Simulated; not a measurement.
A calculation on fcc Pb returned lattice constant a 4.994 Å, bulk modulus 43.7 GPa.

For reference: lattice constant a 4.902 Å (measured, low-temperature or extrapolated to 0 K; zero-point anharmonic expansion removed, sources range from 4.902 to 4.912; as tabulated in Csonka et al. (2009), arXiv:0903.4037); bulk modulus 47 GPa (measured, corrected for temperature and zero-point phonon effects; as tabulated in Levämäki et al. (2014), arXiv:1402.3671).

**Question.** Which level of theory produced these numbers?
A) LDA
B) PBE+SOC
C) PBEsol
D) r²SCAN

**Answer.** D, r²SCAN

The others give: PBE+SOC 5.047 Å, 37.4 GPa; LDA 4.880 Å, 52.2 GPa; PBEsol 4.933 Å, 47.2 GPa.

Unless a cell is named, each level is at its own relaxed cell (LDA 29.05, PBE+SOC 32.15, PBEsol 30.02, r²SCAN 31.13 Å³/atom).

The program's density-functional and Hartree–Fock values are scalar-relativistic unless marked +SOC, with PAW data made under PBE.
